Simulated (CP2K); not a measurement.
**PBE0/def2-SVP run of C5H6 (2-methyl-1-buten-3-yne)**

Aim: the energy change on altering one bond length of C5H6 (2-methyl-1-buten-3-yne) at PBE0/def2-SVP, from 2 runs. 

Program for the calculation: CP2K 2026.2.

**Experimental background.**

From NIST CCCBDB, for the gas: dipole moment 0.51 D.

The runs below are set against these values where they give the same quantity.

## (1) Starting point

C5H6: 11 atoms, total charge 0, spin state singlet. As SMILES, `C#CC(=C)C`. Geometry: relaxed at PBE0-D4/def2-TZVP.

Bond lengths: C1–C2 1.203 Å, C2–C3 1.426 Å, C3–C4 1.335 Å, C3–C5 1.500 Å, C1–H6 1.064 Å, C4–H7 1.084 Å, C4–H8 1.082 Å, C5–H9 1.093 Å, C5–H10 1.093 Å, C5–H11 1.090 Å. Some angles: C1–C2–C3 177.6°, C2–C3–C4 120.8°, C2–C3–C5 116.1°, C4–C3–C5 123.1°, C2–C1–H6 179.2°, C3–C4–H7 120.7°, C3–C4–H8 121.4°, C3–C5–H9 110.6°, C3–C5–H10 110.6°, C3–C5–H11 110.8°.

## (2) The energy at PBE0/def2-SVP

File qs.inp:

```
&GLOBAL
  PROJECT qs
  RUN_TYPE ENERGY
  PRINT_LEVEL MEDIUM
&END GLOBAL
&FORCE_EVAL
  METHOD QUICKSTEP
  &DFT
    BASIS_SET_FILE_NAME ./def2_svp.basis
    POTENTIAL_FILE_NAME POTENTIAL
    CHARGE 0
    MULTIPLICITY 1
    &QS
      METHOD GAPW
      EPS_DEFAULT 1.0E-10
    &END QS
    &MGRID
      CUTOFF 280
      REL_CUTOFF 50
      NGRIDS 4
    &END MGRID
    &POISSON
      PERIODIC NONE
      POISSON_SOLVER MULTIPOLE
    &END POISSON
    &SCF
      SCF_GUESS ATOMIC
      EPS_SCF 1.0E-07
      MAX_SCF 100
      ADDED_MOS 3
      &DIAGONALIZATION
        ALGORITHM STANDARD
      &END DIAGONALIZATION
      &MIXING
        METHOD DIRECT_P_MIXING
        ALPHA 0.4
      &END MIXING
    &END SCF
    &XC
      &XC_FUNCTIONAL
        &HYB_GGA_XC_PBEH
        &END HYB_GGA_XC_PBEH
      &END XC_FUNCTIONAL
      &HF
        FRACTION 0.25
        &SCREENING
          EPS_SCHWARZ 1.0E-10
          SCREEN_ON_INITIAL_P F
        &END SCREENING
        &INTERACTION_POTENTIAL
          POTENTIAL_TYPE COULOMB
        &END INTERACTION_POTENTIAL
        &MEMORY
          MAX_MEMORY 1050
        &END MEMORY
      &END HF
    &END XC
    &PRINT
      &MOMENTS
        PERIODIC F
        REFERENCE COM
        MAX_MOMENT 1
      &END MOMENTS
      &MO ON
        ENERGIES T
        OCCUPATION_NUMBERS T
        NDIGITS 6
        &EACH
          QS_SCF 0
        &END EACH
        ADD_LAST NUMERIC
      &END MO
      &LOWDIN ON
      &END LOWDIN
      &HIRSHFELD OFF
      &END HIRSHFELD
    &END PRINT
  &END DFT
  &SUBSYS
    &CELL
      ABC [angstrom] 10.7 11.7 9.5
      PERIODIC NONE
    &END CELL
    &COORD
      C     -1.345100     1.765600     1.023600
      C     -0.786700     0.836000     0.502900
      C     -0.073000    -0.237900    -0.105500
      C     -0.718400    -1.309500    -0.570900
      C      1.416500    -0.080200    -0.182900
      H     -1.852900     2.580700     1.482100
      H     -0.174900    -2.125300    -1.033200
      H     -1.795300    -1.393800    -0.500600
      H      1.842600     0.040200     0.816500
      H      1.678700     0.815000    -0.752400
      H      1.874100    -0.947800    -0.659100
    &END COORD
    &TOPOLOGY
      &CENTER_COORDINATES
      &END CENTER_COORDINATES
    &END TOPOLOGY
    &KIND C
      BASIS_SET def2-SVP
      POTENTIAL ALL
      LEBEDEV_GRID 194
      RADIAL_GRID 100
    &END KIND
    &KIND H
      BASIS_SET def2-SVP
      POTENTIAL ALL
      LEBEDEV_GRID 194
      RADIAL_GRID 100
    &END KIND
  &END SUBSYS
&END FORCE_EVAL
```

Command:

```
$ OMP_NUM_THREADS=1 cp2k.psmp -i qs.inp -o qs.out
```

The program printed:

```text
CP2K| version string:                                       CP2K version 2026.2
[...]
 GLOBAL| Method name                                                        CP2K
[...]
 GLOBAL| Run type                                                         ENERGY
[...]
 DFT| Spin restricted Kohn-Sham (RKS) calculation                            RKS
 DFT| Multiplicity                                                             1
[...]
 DFT| Charge                                                                   0
[...]
 FUNCTIONAL| HYB_GGA_XC_PBEH:
[...]
 QS| Method:                                                                GAPW
[...]
 QS| Density cutoff [a.u.]:                                                140.0
[...]
 QS| Relative density cutoff [a.u.]:                                        25.0
[...]
                             - Atoms:                                         11
[...]
                             - Spherical basis functions:                    100
[...]
 Number of electrons:                                                         36
[...]
     1 P_Mix/Diag. 0.40E+00    4.0     0.52559489      -194.7180943764 -1.95E+02
[...]
    15 DIIS/Diag.  0.97E-07    1.6     0.00000008      -193.6663676607 -4.55E-13
  *** SCF run converged in    15 steps ***
[...]
  Overlap energy of the core charge distribution:               0.00007593153046
  Self energy of the core charge distribution:               -154.02657684847242
  Core Hamiltonian energy:                                    -33.65890074476796
  Hartree energy:                                              63.06344116262792
  Exchange-correlation energy:                                 -9.35490236270931
  Hartree-Fock Exchange energy:                                -6.98147667142045
[...]
                     Mulliken Population Analysis
 #  Atom  Element  Kind  Atomic population                           Net charge
       1     C        1          6.408594                             -0.408594
       2     C        1          5.671249                              0.328751
       3     C        1          6.223491                             -0.223491
       4     C        1          6.016451                             -0.016451
       5     C        1          5.965420                              0.034580
       6     H        2          0.960873                              0.039127
       7     H        2          0.958735                              0.041265
       8     H        2          0.951238                              0.048762
       9     H        2          0.940160                              0.059840
      10     H        2          0.940161                              0.059839
      11     H        2          0.963627                              0.036373
 # Total charge                             36.000000                  0.000000
[...]
  Dipole moment [Debye]
    X=  0.4720361E+00 Y= -0.1447599E+00 Z= -0.1232403E+00  Total=      0.5088827
 ENERGY| Total FORCE_EVAL ( QS ) energy [hartree]           -193.666367660660882
[...]
```

It took 27 s on 1 thread of Arm Neoverse V1, shared host; peak memory 0.66 GiB.

## (3) The distorted shape, same level

File molecule.xyz:

```xyz
11

C     -1.701933     2.302525     1.327786
C     -1.143533     1.372925     0.807086
C     -0.073000    -0.237900    -0.105500
C     -0.718400    -1.309500    -0.570900
C      1.416500    -0.080200    -0.182900
H     -2.209733     3.117625     1.786286
H     -0.174900    -2.125300    -1.033200
H     -1.795300    -1.393800    -0.500600
H      1.842600     0.040200     0.816500
H      1.678700     0.815000    -0.752400
H      1.874100    -0.947800    -0.659100
```

File mol.inp:

```
&GLOBAL
  PROJECT_NAME mol
  RUN_TYPE ENERGY
  PRINT_LEVEL MEDIUM
&END GLOBAL
&FORCE_EVAL
  METHOD Quickstep
  &DFT
    BASIS_SET_FILE_NAME ./def2_svp.basis
    POTENTIAL_FILE_NAME POTENTIAL
    &QS
      METHOD GAPW
      EPS_DEFAULT 1.0E-10
    &END QS
    &MGRID
      CUTOFF 280
      REL_CUTOFF 50
      NGRIDS 4
    &END MGRID
    &POISSON
      PERIODIC NONE
      POISSON_SOLVER MULTIPOLE
    &END POISSON
    &SCF
      SCF_GUESS ATOMIC
      EPS_SCF 1.0E-06
      MAX_SCF 30
      &OT
        MINIMIZER CG
        PRECONDITIONER FULL_ALL
      &END OT
      &OUTER_SCF
        EPS_SCF 1.0E-06
        MAX_SCF 10
      &END OUTER_SCF
    &END SCF
    &XC
      &XC_FUNCTIONAL
        &HYB_GGA_XC_PBEH
        &END HYB_GGA_XC_PBEH
      &END XC_FUNCTIONAL
      &HF
        FRACTION 0.25
        &SCREENING
          EPS_SCHWARZ 1.0E-10
        &END SCREENING
        &MEMORY
          MAX_MEMORY 1050
        &END MEMORY
      &END HF
    &END XC
    &PRINT
      &MOMENTS
        PERIODIC F
        REFERENCE COM
        MAX_MOMENT 1
      &END MOMENTS
      &MO_CUBES
        NLUMO 3
        NHOMO -1
        WRITE_CUBE F
      &END MO_CUBES
      &LOWDIN ON
      &END LOWDIN
      &HIRSHFELD OFF
      &END HIRSHFELD
      &MO_MOLDEN ON
        NDIGITS 8
        NLUMO 3
      &END MO_MOLDEN
    &END PRINT
  &END DFT
  &SUBSYS
    &CELL
      ABC 11.1 12.2 9.8
      PERIODIC NONE
    &END CELL
    &TOPOLOGY
      COORD_FILE_NAME molecule.xyz
      COORD_FILE_FORMAT XYZ
      &CENTER_COORDINATES
      &END CENTER_COORDINATES
    &END TOPOLOGY
    &KIND C
      BASIS_SET def2-SVP
      POTENTIAL ALL
      LEBEDEV_GRID 194
      RADIAL_GRID 100
    &END KIND
    &KIND H
      BASIS_SET def2-SVP
      POTENTIAL ALL
      LEBEDEV_GRID 194
      RADIAL_GRID 100
    &END KIND
  &END SUBSYS
&END FORCE_EVAL
```

Command:

```
$ OMP_NUM_THREADS=1 cp2k.psmp -i mol.inp -o mol.out
```

The program printed:

```text
CP2K| version string:                                       CP2K version 2026.2
[...]
 GLOBAL| Method name                                                        CP2K
[...]
 GLOBAL| Run type                                                         ENERGY
[...]
 DFT| Spin restricted Kohn-Sham (RKS) calculation                            RKS
 DFT| Multiplicity                                                             1
[...]
 DFT| Charge                                                                   0
[...]
 FUNCTIONAL| HYB_GGA_XC_PBEH:
[...]
 QS| Method:                                                                GAPW
[...]
 QS| Density cutoff [a.u.]:                                                140.0
[...]
 QS| Relative density cutoff [a.u.]:                                        25.0
[...]
                             - Atoms:                                         11
[...]
                             - Spherical basis functions:                    100
[...]
 Number of electrons:                                                         36
[...]
     1 OT CG       0.15E+00    4.0     0.31913676      -178.5327848546 -1.79E+02
[...]
     8 OT CG       0.17E+00    1.7     0.00000086      -193.5488060409 -1.42E-09
  *** SCF run converged in     8 steps ***
[...]
  Overlap energy of the core charge distribution:               0.00007530081116
  Self energy of the core charge distribution:               -154.02657684847242
  Core Hamiltonian energy:                                    -34.18020380484630
  Hartree energy:                                              63.58801185274632
  Exchange-correlation energy:                                 -9.20456749918620
  Hartree-Fock Exchange energy:                                -6.92765163344744
[...]
 WARNING : did not converge in ot_eigensolver
 number of iterations          299  exceeded maximum
 current gradient / target gradient   1.1592245433656290E-004  /    1.0000000000000001E-005
[...]
                     Mulliken Population Analysis
 #  Atom  Element  Kind  Atomic population                           Net charge
       1     C        1          6.353844                             -0.353844
       2     C        1          5.870179                              0.129821
       3     C        1          6.100905                             -0.100905
       4     C        1          6.056760                             -0.056760
       5     C        1          6.013178                             -0.013178
       6     H        2          0.961982                              0.038018
       7     H        2          0.930544                              0.069456
       8     H        2          0.922767                              0.077233
       9     H        2          0.923587                              0.076413
      10     H        2          0.923471                              0.076529
      11     H        2          0.942784                              0.057216
 # Total charge                             36.000000                 -0.000000
[...]
  Dipole moment [Debye]
    X=  0.1381089E+01 Y= -0.1391360E+01 Z= -0.8398597E+00  Total=      2.1327568
[...]
 WARNING : did not converge in ot_eigensolver
 number of iterations          299  exceeded maximum
 current gradient / target gradient   1.1592245442112250E-004  /    1.0000000000000001E-005
[...]
 HOMO - LUMO gap [eV] :    6.245886
 ENERGY| Total FORCE_EVAL ( QS ) energy [hartree]           -193.548806040911188
[...]
```

Run time: 1.9 min. Hardware: 1 thread of Arm Neoverse V1, shared host; peak memory 0.75 GiB.

## (4) What came out

Level: PBE0/def2-SVP.

```
                                                         quantity          value
                                        first shape: total energy  -193.66637 Eh
                                       first shape: dipole moment         0.51 D
                                         first shape: HOMO energy       -6.93 eV
                                         first shape: LUMO energy       -0.56 eV
                                       first shape: HOMO–LUMO gap        6.37 eV
                                    distorted shape: total energy  -193.54881 Eh
                                   distorted shape: dipole moment         2.13 D
                                     distorted shape: HOMO energy       -7.56 eV
                                     distorted shape: LUMO energy       -1.32 eV
                                   distorted shape: HOMO–LUMO gap        6.25 eV
energy change with the C2–C3 bond stretched from 1.426 to 2.139 Å       3.199 eV
```

In words: With the C2–C3 bond stretched from 1.426 to 2.139 Å the energy rises by 3.20 eV (309 kJ/mol). The first shape isn't relaxed at this level, so the change isn't measured from a minimum. The measured dipole moment is 0.51 D (NIST CCCBDB); the computed value is within 0.01 D.
